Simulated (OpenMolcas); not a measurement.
# C3H8 (propane) at B86PBE/def2-TZVP

What is the vertical singlet–triplet gap of C3H8 (propane) at B86PBE/def2-TZVP? 

The calculation is run with OpenMolcas 26.06.

**The experiment to reproduce.**

From NIST CCCBDB, for the gas: dipole moment 0.08 D.

How close the calculation comes is told below.

## Step 1: The molecule

C3H8: 11 atoms, total charge 0, spin state singlet. As SMILES, `CCC`. The shape is that of a PBE0-D4/def2-TZVP optimisation.

Bond lengths: C1–C2 1.519 Å, C2–C3 1.519 Å, C1–H4 1.094 Å, C1–H5 1.094 Å, C1–H6 1.093 Å, C2–H7 1.095 Å, C2–H8 1.095 Å, C3–H9 1.093 Å, C3–H10 1.094 Å, C3–H11 1.094 Å. Some angles: C1–C2–C3 112.7°, C1–C2–H7 109.5°, C1–C2–H8 109.5°, C3–C2–H7 109.5°, C3–C2–H8 109.5°, C2–C1–H4 111.1°, C2–C1–H5 111.1°, C2–C1–H6 111.7°, C2–C3–H9 111.7°, C2–C3–H10 111.0°.

## Step 2: The energy at B86PBE/def2-TZVP

The input, struct.xyz:

```xyz
11

C     -0.832500     0.724300    -0.658500
C     -0.124000     0.185100     0.572600
C      0.924300    -0.861400     0.234500
H     -1.340400    -0.077400    -1.202300
H     -0.122300     1.189000    -1.348600
H     -1.581700     1.475200    -0.396800
H      0.347000     1.012100     1.114700
H     -0.861000    -0.244700     1.259400
H      1.423000    -1.237800     1.130800
H      1.692700    -0.448800    -0.425700
H      0.475000    -1.715700    -0.280200
```

The input, job.inp:

```
* C3H8 Kohn-Sham DFT
>>> EXPORT MOLCAS_PRINT=2
&gateway
baslib
$CurrDir
coord
struct.xyz
basis
def2-TZVP
group
NoSym
&seward
gridinput
Grid=SG1Grid
End of Grid
&scf
ksdft
B86PBE
prorbitals
0
```

The basis set def2-TZVP is read from a file made from the Basis Set Exchange's data (not shown).

Started as:

```console
$ export MOLCAS_MEM=1860
$ pymolcas job.inp > job.log
```

The program printed:

```text
--- Start Module: gateway ---
[...]
--- Stop Module: gateway /rc=_RC_ALL_IS_WELL_ ---
--- Start Module: seward ---
[...]
      Basis functions          141
--- Stop Module: seward /rc=_RC_ALL_IS_WELL_ ---
[...]
--- Start Module: scf ---
[...]
       Convergence after  11 Iterations
[...]
::    Total KS-DFT energy                            -119.1685719211
[...]
      Total spin, S                                     0.0000000000
[...]
      Total electronic charge=   26.000000
      Total            charge=   -0.000000
[...]
      Dipole Moment (debye):
      Origin of the operator (angstrom)=   -0.0080    0.0120    0.0371
                   X= -1.8877E-02               Y=  2.8104E-02               Z=  8.6757E-02           Total=  9.3129E-02
      Quadrupole Moment (debye*angstrom):
[...]
--- Stop Module: scf /rc=_RC_ALL_IS_WELL_ ---
[...]
```

Wall time 31 s (1 thread of Arm Neoverse V1, shared host); peak memory 1.1 GiB.

## Step 3: The triplet, same level

struct.xyz is that of step 2.

The input, job.inp:

```
>>> EXPORT MOLCAS_PRINT=2

&GATEWAY
  BasLib=$CurrDir
  Coord=struct.xyz
  Basis=def2-TZVP
  Group=NoSym

&SEWARD
  GridInput
  Grid=SG1Grid
  End of Grid

&SCF
  UHF
  Spin=3
  KSDFT=B86PBE
  PrOrbitals=0
```

The basis set def2-TZVP is read from a file made from the Basis Set Exchange's data (not shown).

Started as:

```console
$ export MOLCAS_MEM=1860
$ pymolcas job.inp > job.log
```

The program printed:

```text
--- Start Module: gateway ---
[...]
--- Stop Module: gateway /rc=_RC_ALL_IS_WELL_ ---
--- Start Module: seward ---
[...]
      Basis functions          141
--- Stop Module: seward /rc=_RC_ALL_IS_WELL_ ---
[...]
--- Start Module: scf ---
[...]
       Convergence after  20 Iterations
[...]
::    Total KS-DFT energy                            -118.8630002766
[...]
      Total spin, S                                     1.0005362145
[...]
      Total electronic charge=   26.000000
      Total            charge=   -0.000000
[...]
      Dipole Moment (debye):
      Origin of the operator (angstrom)=   -0.0080    0.0120    0.0371
                   X=  1.3357E-01               Y= -1.9993E-01               Z= -6.1857E-01           Total=  6.6366E-01
      Quadrupole Moment (debye*angstrom):
[...]
--- Stop Module: scf /rc=_RC_ALL_IS_WELL_ ---
[...]
```

It took 52 s on 1 thread of Arm Neoverse V1, shared host; peak memory 1.1 GiB.

## Step 4: Outcome

At B86PBE/def2-TZVP:

```
                                        quantity          value
                           singlet: total energy  -119.16857 Eh
                          singlet: dipole moment         0.09 D
                            singlet: HOMO energy       -7.74 eV
                            singlet: LUMO energy        0.50 eV
                          singlet: HOMO–LUMO gap        8.24 eV
                           triplet: total energy  -118.86300 Eh
                          triplet: dipole moment         0.66 D
     triplet: HOMO energy (highest over α and β)       -0.69 eV
                                   triplet: ⟨S²⟩          2.002
vertical energy of the triplet above the singlet       8.315 eV
```

At this shape the triplet lies 8.32 eV (192 kcal/mol) above the singlet. At B86PBE/def2-TZVP: Experiment gives 0.08 D for the dipole moment (NIST CCCBDB), so the computed value is 0.01 D (16 %) too high. Mulliken charges (triplet) run from -0.28 on H7 to +0.59 on C2.
